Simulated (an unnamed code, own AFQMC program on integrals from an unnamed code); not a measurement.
# BNH (doublet): AFQMC on the coupled-cluster ladder at scale of all distances = 1.753, 6-31G, part 2 of 2

unnamed code, Gaussian basis, and an in-house AFQMC program on its integrals; all values are calculated; 6-31G, frozen cores. Earlier steps stand in the parts before.

**14. Free-projection AFQMC, CID trial on UHF (settings varied)**

It reads the integrals that the CCSD(T) run on this determinant wrote.

The run is started by

```
$ afqmc ham --method free --trial cid --walkers 20 --time-step 0.01 --max-blocks 30 --target-error 0.00144 --factor-cut 1e-05 --seed 2244 --times 0.0,0.2,0.4,0.8,1.2 --taylor-order 4
```

Standard output:

```text
orbitals 18  electrons 5 4  factors 100 of 290
reference energy -79.35362763 Eh
CCSD correlation -0.14557924 Eh in 26 cycles, weight of the determinant in the CISD state 0.6546
repeat  energy at the last time / Eh  error
    10  -79.508461  0.001819
    20  -79.506464  0.001568
    30  -79.506711  0.001345
time / (1/Eh)  energy / Eh  error  mean overlap
  0.00  -79.499103  0.000659  1.4392
  0.20  -79.502663  0.000810  1.4480
  0.40  -79.503631  0.000987  1.4541
  0.80  -79.506654  0.001094  1.4568
  1.20  -79.506711  0.001345  1.4757
energy -79.506711 +/- 0.001345 Eh
```

Energy -2163.4878 ± 0.0366 eV. Caveats: remainder of the start not in the error; start is not spin pure; large difference; lower state.

**15. Phaseless AFQMC, CISD trial on UHF (settings varied)**

It reads the integrals that the CCSD(T) run on this determinant wrote.

The run is started by

```
$ afqmc ham --method phaseless --trial cisd --walkers 20 --populations 1 --least-time 40 --time-step 0.005 --steps-per-block 50 --equilibration-blocks 12 --max-blocks 80 --target-error 0.00144 --factor-cut 1e-05 --start determinant --seed 5086 --taylor-order 6
```

Standard output:

```text
orbitals 18  electrons 5 4  factors 100 of 290
reference energy -79.35362763 Eh
CCSD correlation -0.14557924 Eh in 26 cycles, weight of the determinant in the CISD state 0.6546
energy of the start -79.499207 Eh
 block  time / (1/Eh)  mean weight  energy / Eh
     1     0.250  1.0016  -79.497682
     2     0.500  1.0003  -79.496862
     3     0.750  1.0000  -79.497143
     4     1.000  1.0023  -79.497317
     5     1.250  1.0014  -79.497886
     6     1.500  1.0011  -79.500557
     7     1.750  0.9997  -79.510052
     8     2.000  1.0000  -79.511368
     9     2.250  0.9999  -79.515704
    10     2.500  0.9992  -79.515390
    11     2.750  1.0005  -79.506152
    13     3.250  1.0020  -79.504723
    15     3.750  1.0025  -79.498543
    17     4.250  1.0020  -79.497149
    19     4.750  0.9991  -79.500076
    21     5.250  0.9995  -79.502040
    23     5.750  1.0026  -79.503068
    25     6.250  0.9997  -79.498715
    27     6.750  0.9987  -79.496909
    29     7.250  0.9971  -79.497827
    31     7.750  1.0003  -79.502355
    33     8.250  1.0024  -79.505928
    35     8.750  1.0000  -79.508848
    37     9.250  0.9981  -79.504633
    39     9.750  1.0021  -79.515372
    41    10.250  0.9992  -79.504998
    43    10.750  1.0018  -79.509650
    45    11.250  1.0003  -79.502661
    47    11.750  0.9991  -79.515558
    49    12.250  0.9982  -79.514322
    51    12.750  1.0010  -79.503652
    53    13.250  1.0040  -79.496719
    55    13.750  1.0011  -79.514558
    57    14.250  1.0011  -79.514894
    59    14.750  1.0046  -79.512384
    61    15.250  0.9991  -79.523987
    63    15.750  0.9989  -79.501375
    65    16.250  0.9988  -79.506937
    67    16.750  0.9901  -79.506964
    69    17.250  0.9973  -79.496756
    71    17.750  0.9992  -79.510813
    73    18.250  0.9987  -79.501630
    75    18.750  0.9999  -79.500021
    77    19.250  1.0009  -79.507198
    79    19.750  0.9999  -79.504237
    81    20.250  0.9997  -79.510217
    83    20.750  1.0002  -79.509294
    85    21.250  0.9983  -79.512180
    87    21.750  1.0000  -79.501319
    89    22.250  1.0004  -79.513002
    91    22.750  1.0013  -79.522892
blocks merged  error / Eh  count
     1  0.000790  80
     2  0.001028  40
     4  0.001194  20
     8  0.001320  10
energy -79.506599 +/- 0.001194 Eh
```

Energy -2163.4848 ± 0.0325 eV. The run doesn't count as converged. Caveats: constraint bias not in the error; error not settled; large difference; lower state.

**16. CCSD(T) on ROHF**

Input file in.yaml:

```yaml
crystal:
  periodic: [false, false, false]
  atoms:
    - {symbol: B, position_ang: [0.000000, 0.000000, 0.076998]}
    - {symbol: N, position_ang: [0.000000, 0.000000, -2.211828]}
    - {symbol: H, position_ang: [0.000000, 0.000000, 2.134830]}
basis:
  gaussian: {orbitals: 6-31G}
magnetization: {spin_polarized: false, initial_magnetization: 1}
correlation: {method: ccsd_t, electrons: outside_noble_gas, hamiltonian_folder: ham}
```

The run is started by

```
$ dft run in.yaml --threads 1 --pin off --events-out ev --progress --plain --max-ram 16896MiB --backend cuda --devices 0, --max-vram 18GiB
```

Standard output, shortened:

```text
Functional definition: HF
  name "HF"
  cite "Fock, Z. Phys. 61, 126 (1930) doi:10.1007/BF01340294"
  parent pbe
[...]
290 factors; integrals over basis functions are off by at most 2.0e-4 eV
[...]
mean field -2157.59254281 eV, -79.2900634794 hartree, gradient 2.0e-6 eV, S^2 0.750000; 19 other end points of the search recorded, 0 dependent functions left out
[...]
determinant -2157.59254281 eV, -79.2900634794 hartree, with singles and doubles -2162.31448804 eV, -79.4635917662 hartree
[...]
second order -2.97522116 eV of doubles, -0.01074360 eV of singles
cycle   1  -4.73699923 eV  change   -1.5e-2 eV  update   3.1e-2
[...]
cycle  24  -5.10682173 eV  change    2.0e-6 eV  update   2.7e-6
perturbative correction -0.53481715 eV, -0.0196541679 hartree
WARN: the results are in doubt because among natural orbitals full CI differs from the method by -0.419 eV
Total energy: -2163.23418169 eV, -79.4973898845 hartree
In doubt: among natural orbitals full CI differs from the method by -0.419 eV
```

Run time: 11 s. Hardware: 1 × NVIDIA H100 80GB HBM3 with 1 thread of AMD EPYC 7R13 (Zen 3), shared host; peak host memory 1.5 GiB.

From the report: correlation -5.6416 eV; T1 0.180; largest double amplitude 0.29. The program marks this result as in doubt; its last lines say why.

This run also writes the integrals to the folder ham.

**17. Full CI in the symmetry of the determinant**

Changes to in.yaml since step 16:

```diff
@@ -7,4 +7,4 @@
 basis:
-  gaussian: {orbitals: 6-31G}
+  gaussian: {orbitals: 6-31G, occupation: {up: {"A1": 5, "B1": 1, "B2": 1}, down: {"A1": 5, "B1": 1}}}
 magnetization: {spin_polarized: false, initial_magnetization: 1}
-correlation: {method: ccsd_t, electrons: outside_noble_gas, hamiltonian_folder: ham}
+correlation: {method: fci, electrons: outside_noble_gas}
```

Same command.

Standard output, shortened:

```text
Functional definition: HF
  name "HF"
  cite "Fock, Z. Phys. 61, 126 (1930) doi:10.1007/BF01340294"
  parent pbe
[...]
451 factors; integrals over basis functions are off by at most 7.9e-8 eV
[...]
mean field -2157.59258010 eV, -79.2900648501 hartree, gradient 2.1e-6 eV, S^2 0.750000; 0 other end points of the search recorded, 0 dependent functions left out
[...]
unrestricted determinant -2159.32226601 eV, -79.3536296347 hartree, S^2 2.0936
2 core orbitals not correlated: weight in the atoms' cores, before any rotation towards them, 1.000 or more for the frozen orbitals, at most 0.000 for the correlated occupied ones
reference -2157.59258010 eV, -79.2900648501 hartree; 5, 4 occupied and 13, 14 virtual orbitals, 451 factors
state -2163.57509140 eV, -79.5099180851 hartree
Total energy: -2163.57509140 eV, -79.5099180851 hartree
```

Run time: 6 s. Hardware: 1 × NVIDIA H100 80GB HBM3 with 1 thread of AMD EPYC 7R13 (Zen 3), shared host; peak host memory 1.5 GiB.

From the report: 6,554,240 determinants, symmetry B2.

**18. Full CI**

Input file in.yaml:

```yaml
hamiltonian:
  integrals:
    folder: ../ham
correlation: {method: fci}
```

Launched as before.

Standard output:

```text
Functional definition: HF
  name "HF"
  cite "Fock, Z. Phys. 61, 126 (1930) doi:10.1007/BF01340294"
  parent pbe
  exchange = exact_x
  correlation = 0
reference -2157.59254281 eV, -79.2900634794 hartree; 5, 4 occupied and 13, 14 virtual orbitals, 290 factors
state -2163.99224673 eV, -79.5252482606 hartree
Total energy: -2163.99224673 eV, -79.5252482606 hartree
```

It took 38 s on 1 × NVIDIA H100 80GB HBM3 with 1 thread of AMD EPYC 7R13 (Zen 3), shared host; peak host memory 1.5 GiB.

From the report: 6,557,824 determinants.

**19. Full CI (quartet)**

Input file in.yaml:

```yaml
crystal:
  periodic: [false, false, false]
  atoms:
    - {symbol: B, position_ang: [0.000000, 0.000000, 0.076998]}
    - {symbol: N, position_ang: [0.000000, 0.000000, -2.211828]}
    - {symbol: H, position_ang: [0.000000, 0.000000, 2.134830]}
basis:
  gaussian: {orbitals: 6-31G}
magnetization: {spin_polarized: false, initial_magnetization: 3}
correlation: {method: fci, electrons: outside_noble_gas}
```

Same command.

Standard output, shortened:

```text
Functional definition: HF
  name "HF"
  cite "Fock, Z. Phys. 61, 126 (1930) doi:10.1007/BF01340294"
  parent pbe
[...]
452 factors; integrals over basis functions are off by at most 7.4e-8 eV
[...]
mean field -2160.09276241 eV, -79.3819448551 hartree, gradient 2.8e-6 eV, S^2 3.750000; 5 other end points of the search recorded, 0 dependent functions left out
[...]
determinant -2159.02625873 eV, -79.3427515677 hartree, with singles and doubles -2163.84224687 eV, -79.5197358676 hartree
2 core orbitals not correlated: weight in the atoms' cores, before any rotation towards them, 1.000 or more for the frozen orbitals, at most 0.000 for the correlated occupied ones
reference -2160.09276241 eV, -79.3819448551 hartree; 6, 3 occupied and 12, 15 virtual orbitals, 452 factors
state -2163.99233419 eV, -79.5252514748 hartree
Total energy: -2163.99233419 eV, -79.5252514748 hartree
```

Wall time 22 s (1 × NVIDIA H100 80GB HBM3 with 1 thread of AMD EPYC 7R13 (Zen 3), shared host); peak host memory 1.5 GiB.

From the report: 3,801,728 determinants, symmetry A2.

**20. CCSDT(Q) on ROHF**

Changes to in.yaml since step 19:

```diff
@@ -8,3 +8,3 @@
   gaussian: {orbitals: 6-31G}
-magnetization: {spin_polarized: false, initial_magnetization: 3}
-correlation: {method: fci, electrons: outside_noble_gas}
+magnetization: {spin_polarized: false, initial_magnetization: 1}
+correlation: {method: ccsdt_q, electrons: outside_noble_gas}
```

The command is unchanged.

Standard output, shortened:

```text
Functional definition: HF
  name "HF"
  cite "Fock, Z. Phys. 61, 126 (1930) doi:10.1007/BF01340294"
  parent pbe
[...]
451 factors; integrals over basis functions are off by at most 7.9e-8 eV
[...]
mean field -2157.59258010 eV, -79.2900648501 hartree, gradient 2.0e-6 eV, S^2 0.750000; 19 other end points of the search recorded, 0 dependent functions left out
[...]
determinant -2157.59258010 eV, -79.2900648501 hartree, with singles and doubles -2162.31453131 eV, -79.4635933561 hartree
[...]
second order -2.97524519 eV of doubles, -0.01074346 eV of singles
cycle   1  -3.70427647 eV  change   -7.2e-1 eV  update   1.3e-1
[...]
cycle  49  -5.89275287 eV  change    4.3e-7 eV  update   1.1e-6
perturbative correction -0.54173958 eV, -0.0199085625 hartree
WARN: the results are in doubt because among natural orbitals full CI differs from the method by +0.281 eV
Total energy: -2164.02707256 eV, -79.5265280864 hartree
In doubt: among natural orbitals full CI differs from the method by +0.281 eV
```

It took 25 s on 1 × NVIDIA H100 80GB HBM3 with 1 thread of AMD EPYC 7R13 (Zen 3), shared host; peak host memory 1.5 GiB.

From the report: correlation -6.4345 eV; T1 0.255; largest double amplitude 0.41. Mind the lines of doubt at the end of the log.

**21. CCSDTQ on ROHF**

Changes to in.yaml since step 20:

```diff
@@ -9,2 +9,2 @@
 magnetization: {spin_polarized: false, initial_magnetization: 1}
-correlation: {method: ccsdt_q, electrons: outside_noble_gas}
+correlation: {method: ccsdtq, electrons: outside_noble_gas}
```

Launched as before.

Standard output, shortened:

```text
Functional definition: HF
  name "HF"
  cite "Fock, Z. Phys. 61, 126 (1930) doi:10.1007/BF01340294"
  parent pbe
[...]
451 factors; integrals over basis functions are off by at most 7.9e-8 eV
[...]
mean field -2157.59258010 eV, -79.2900648501 hartree, gradient 2.0e-6 eV, S^2 0.750000; 19 other end points of the search recorded, 0 dependent functions left out
[...]
2 core orbitals not correlated: weight in the atoms' cores, before any rotation towards them, 1.000 or more for the frozen orbitals, at most 0.000 for the correlated occupied ones
reference -2157.59258010 eV, -79.2900648501 hartree; 5, 4 occupied and 13, 14 virtual orbitals, 451 factors
second order -2.97524519 eV of doubles, -0.01074346 eV of singles
cycle   1  -3.70427798 eV  change   -7.2e-1 eV  update   1.3e-1
[...]
cycle  15  -5.98291039 eV  change    5.2e-8 eV  update   1.9e-7
Total energy: -2163.57549050 eV, -79.5099327516 hartree
```

It took 71 s on 1 × NVIDIA H100 80GB HBM3 with 1 thread of AMD EPYC 7R13 (Zen 3), shared host; peak host memory 1.5 GiB.

From the report: correlation -5.9829 eV; T1 0.255; largest double amplitude 0.48.

**22. Phaseless AFQMC, CISD trial on ROHF**

It reads the integrals that the CCSD(T) run on this determinant wrote.

The run is started by

```
$ afqmc ham --method phaseless --trial cisd --walkers 4000 --populations 20 --least-time 60 --time-step 0.005 --steps-per-block 50 --equilibration-blocks 40 --max-blocks 4000 --target-error 0.00036 --factor-cut 1e-05 --start spin_pure --seed 2839 --release-times 0.24,0.51,0.99,1.62,2.4 --release-step 0.03 --release-every 3 --taylor-order 6
```

Standard output:

```text
orbitals 18  electrons 5 4  factors 100 of 290
reference energy -79.29006348 Eh
CCSD correlation -0.18767224 Eh in 28 cycles, weight of the determinant in the CISD state 0.4131
energy of the start -79.477731 Eh
 block  time / (1/Eh)  mean weight  energy / Eh
     1     0.250  0.9999  -79.475674
     2     0.500  0.9999  -79.475836
     3     0.750  1.0001  -79.476468
     4     1.000  1.0001  -79.477311
     5     1.250  1.0001  -79.478365
     6     1.500  0.9997  -79.479378
     7     1.750  0.9999  -79.480202
     8     2.000  0.9998  -79.480831
     9     2.250  1.0001  -79.480982
    10     2.500  1.0000  -79.481775
    13     3.250  0.9999  -79.484582
    16     4.000  1.0000  -79.485762
    19     4.750  1.0000  -79.485702
    22     5.500  1.0000  -79.488191
    25     6.250  1.0001  -79.486724
    28     7.000  0.9998  -79.488921
    31     7.750  1.0000  -79.487351
    34     8.500  0.9999  -79.489045
    37     9.250  1.0000  -79.491439
    40    10.000  1.0000  -79.491209
    43    10.750  1.0001  -79.488357
    46    11.500  1.0001  -79.491702
    49    12.250  0.9999  -79.491956
    52    13.000  1.0000  -79.490126
    55    13.750  1.0000  -79.490959
    58    14.500  1.0002  -79.489806
    61    15.250  1.0001  -79.491355
    64    16.000  1.0000  -79.491221
    67    16.750  1.0002  -79.489651
    70    17.500  1.0003  -79.491962
    73    18.250  0.9999  -79.491598
    76    19.000  0.9996  -79.491786
    79    19.750  0.9999  -79.491006
    82    20.500  1.0000  -79.489848
    85    21.250  1.0002  -79.489469
    88    22.000  1.0000  -79.494055
    91    22.750  0.9999  -79.491669
    94    23.500  1.0000  -79.493399
    97    24.250  0.9999  -79.490949
   100    25.000  1.0000  -79.491333
   103    25.750  1.0002  -79.492881
   106    26.500  1.0001  -79.491110
   109    27.250  0.9999  -79.490431
   112    28.000  1.0003  -79.491081
   115    28.750  0.9994  -79.495385
   118    29.500  1.0001  -79.493434
   121    30.250  0.9998  -79.493620
   124    31.000  1.0001  -79.494996
   127    31.750  0.9999  -79.491612
   130    32.500  1.0005  -79.492123
   133    33.250  1.0004  -79.494588
   136    34.000  0.9999  -79.494925
   139    34.750  0.9999  -79.494262
error from the spread of 20 populations
released: time / (1/Eh)  energy / Eh  error  mean overlap
  0.24  -79.492964  0.000824  1.0007
  0.51  -79.493901  0.000455  1.0013
  0.99  -79.495798  0.000575  1.0028
  1.62  -79.496166  0.000512  1.0101
  2.40  -79.504860  0.005606  1.0169
energy -79.491526 +/- 0.000353 Eh
```

Energy -2163.0746 ± 0.0096 eV. Caveats: constraint bias not in the error; large difference.

**23. Free-projection AFQMC, CID trial on ROHF (settings varied)**

It reads the integrals that the CCSD(T) run on this determinant wrote.

The run is started by

```
$ afqmc ham --method free --trial cid --walkers 20 --time-step 0.01 --max-blocks 30 --target-error 0.00144 --factor-cut 1e-05 --seed 2244 --times 0.0,0.2,0.4,0.8,1.2 --taylor-order 4
```

Standard output:

```text
orbitals 18  electrons 5 4  factors 100 of 290
reference energy -79.29006348 Eh
CCSD correlation -0.18767224 Eh in 28 cycles, weight of the determinant in the CISD state 0.4131
repeat  energy at the last time / Eh  error
    10  -79.503175  0.005577
    20  -79.502000  0.004098
    30  -79.502016  0.003096
time / (1/Eh)  energy / Eh  error  mean overlap
  0.00  -79.478145  0.003938  1.6409
  0.20  -79.487665  0.003536  1.6634
  0.40  -79.492302  0.003971  1.6847
  0.80  -79.496821  0.002926  1.6971
  1.20  -79.502016  0.003096  1.7313
energy -79.502016 +/- 0.003096 Eh
```

Energy -2163.3601 ± 0.0842 eV. Caveats: remainder of the start not in the error; error above the target; large difference.

**24. Phaseless AFQMC, CISD trial on ROHF (settings varied)**

It reads the integrals that the CCSD(T) run on this determinant wrote.

The run is started by

```
$ afqmc ham --method phaseless --trial cisd --walkers 20 --populations 1 --least-time 40 --time-step 0.005 --steps-per-block 50 --equilibration-blocks 12 --max-blocks 80 --target-error 0.00144 --factor-cut 1e-05 --start determinant --seed 5086 --taylor-order 6
```

Standard output:

```text
orbitals 18  electrons 5 4  factors 100 of 290
reference energy -79.29006348 Eh
CCSD correlation -0.18767224 Eh in 28 cycles, weight of the determinant in the CISD state 0.4131
energy of the start -79.477731 Eh
 block  time / (1/Eh)  mean weight  energy / Eh
     1     0.250  1.0006  -79.476288
     2     0.500  0.9993  -79.474753
     3     0.750  0.9999  -79.476508
     4     1.000  1.0016  -79.477241
     5     1.250  1.0007  -79.477788
     6     1.500  1.0009  -79.481612
     7     1.750  1.0001  -79.491759
     8     2.000  1.0003  -79.497954
     9     2.250  1.0004  -79.496248
    10     2.500  1.0007  -79.507063
    11     2.750  1.0008  -79.513102
    13     3.250  1.0017  -79.512060
    15     3.750  1.0031  -79.510926
    17     4.250  1.0023  -79.487821
    19     4.750  0.9995  -79.498180
    21     5.250  0.9973  -79.481366
    23     5.750  1.0014  -79.475128
    25     6.250  0.9999  -79.472506
    27     6.750  0.9985  -79.485358
    29     7.250  0.9963  -79.486327
    31     7.750  1.0000  -79.472990
    33     8.250  1.0031  -79.476312
    35     8.750  0.9993  -79.481664
    37     9.250  0.9980  -79.480830
    39     9.750  1.0020  -79.493540
    41    10.250  1.0010  -79.506855
    43    10.750  1.0009  -79.502856
    45    11.250  1.0013  -79.501884
    47    11.750  0.9975  -79.513473
    49    12.250  0.9974  -79.479856
    51    12.750  1.0043  -79.463026
    53    13.250  1.0046  -79.456653
    55    13.750  1.0005  -79.478136
    57    14.250  1.0011  -79.483895
    59    14.750  0.9988  -79.475677
    61    15.250  1.0000  -79.489435
    63    15.750  0.9970  -79.482780
    65    16.250  1.0000  -79.505577
    67    16.750  0.9999  -79.481393
    69    17.250  0.9967  -79.483341
    71    17.750  0.9995  -79.484212
    73    18.250  0.9958  -79.481716
    75    18.750  0.9993  -79.457112
    77    19.250  1.0023  -79.490543
    79    19.750  1.0003  -79.501207
    81    20.250  1.0014  -79.496747
    83    20.750  1.0015  -79.460366
    85    21.250  0.9982  -79.528668
    87    21.750  1.0007  -79.477712
    89    22.250  0.9994  -79.522925
    91    22.750  1.0020  -79.502035
blocks merged  error / Eh  count
     1  0.001743  80
     2  0.002278  40
     4  0.002829  20
     8  0.003401  10
energy -79.487973 +/- 0.002829 Eh
```

Energy -2162.9779 ± 0.0770 eV. The run doesn't count as converged. Caveats: constraint bias not in the error; error not settled; error above the target; large difference. The error still grows with block length (0.0620 to 0.0925 eV), so the bar may be too small.

**25. AFQMC on the ladder**

On the UHF determinant, counted from CCSDTQ (a yardstick, not exact):

| level | energy (eV) | from CCSDTQ (kJ/mol) | statistical error (kJ/mol) |
| --- | --- | --- | --- |
| HF | -2159.3222 | +452.1 |  |
| MP2 | -2161.4450 | +247.3 |  |
| CCSD | -2163.2836 | +69.9 |  |
| CCSD(T) | -2163.5362 | +45.5 |  |
| CCSDT(Q) | -2164.0950 | -8.4 |  |
| CCSDTQ | -2164.0081 | 0.0 |  |
| Phaseless AFQMC, CISD trial, step 0.005, 4000 walkers | -2162.8796 | +108.9 | 0.4 |
| Free-projection AFQMC, CID trial, step 0.01, 20 walkers | -2163.4878 | +50.2 | 3.5 |

On the ROHF determinant, counted from full CI in the determinant's symmetry (exact for this spin and basis):

| level | energy (eV) | from full CI (kJ/mol) | statistical error (kJ/mol) |
| --- | --- | --- | --- |
| HF | -2157.5925 | +577.2 |  |
| MP2 | -2160.5785 | +289.1 |  |
| CCSD | -2162.6994 | +84.5 |  |
| CCSD(T) | -2163.2342 | +32.9 |  |
| CCSDT(Q) | -2164.0271 | -43.6 |  |
| CCSDTQ | -2163.5755 | 0.0 |  |
| full CI | -2163.5751 | 0.0 |  |
| Phaseless AFQMC, CISD trial, step 0.005, 4000 walkers | -2163.0746 | +48.3 | 0.9 |
| Free-projection AFQMC, CID trial, step 0.01, 20 walkers | -2163.3601 | +20.7 | 8.1 |

The functionals' totals stand on their own zeros and serve differences with other points: PBE -2168.106 eV; r2SCAN -2169.822 eV; PBE0 -2168.073 eV; B3LYP -2171.063 eV; wB97M-V -2169.695 eV; B2PLYP -2167.982 eV.

**26. What came out**

The summary covers parts 1 to 2.

| quantity | value |
| --- | --- |
| CCSD(T) on ROHF from full CI | +32.9 kJ/mol |
| Phaseless AFQMC, CISD trial on ROHF from full CI | +48.3 ± 0.9 kJ/mol |

In words: The UHF determinant mixes spins, and coupled cluster on it falls towards a lower state of higher spin, below full CI for this spin; those rows describe another state, so no misses are drawn from them. On ROHF the phaseless walk with the CISD trial lies +48.3 kJ/mol from full CI, 52 times its error bar: mostly the bias of the constraint. Error bars are statistical and leave out the constraint, the time step and what remains of the start.
